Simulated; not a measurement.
Cu (fcc (Cu type)): measured values beside static-lattice DFT from the program (plane waves, PAW), each functional on its own relaxed cell.

Basis and source of the measured values:
- a, V: static lattice; 0 K; as given in Gábor I. Csonka, John P. Perdew, Adrienn Ruzsinszky et al., Physical Review B (2009), arXiv:0903.4037

```json
[
 {"quantity": "a (Å)", "measured": "3.595", "LDA": "3.518", "PBE": "3.628", "PBE+D3(BJ)": "?", "PBEsol": "3.563", "r²SCAN": "3.578", "r²SCAN+D4": "3.562"},
 {"quantity": "V (Å³/atom)", "measured": "11.62", "LDA": "10.88", "PBE": "11.94", "PBE+D3(BJ)": "?", "PBEsol": "11.31", "r²SCAN": "11.45", "r²SCAN+D4": "11.30"}
]
```

### Question
What belongs in the gaps?

### Answer

- a (Å), PBE+D3(BJ): 3.563
- V (Å³/atom), PBE+D3(BJ): 11.30

Errors where the measurement is reduced to the static lattice: a: LDA -2.1 %, PBE 0.9 %, PBE+D3(BJ) -0.9 %, PBEsol -0.9 %, r²SCAN -0.5 %, r²SCAN+D4 -0.9 %; V: LDA -6.3 %, PBE 2.8 %, PBE+D3(BJ) -2.7 %, PBEsol -2.6 %, r²SCAN -1.4 %, r²SCAN+D4 -2.7 %.

All cells were relaxed under the symmetry of their starts (and spin orders); stability against distortions was not tested throughout. Named crystals with no word on spin ran without spin polarisation.

Potentials: the earlier of the program's two PAW sets. The files were generated under PBE; for other functionals the program regenerates the frozen cores, and for LDA and PBEsol the local potential too.

The program is a plane-wave DFT code.
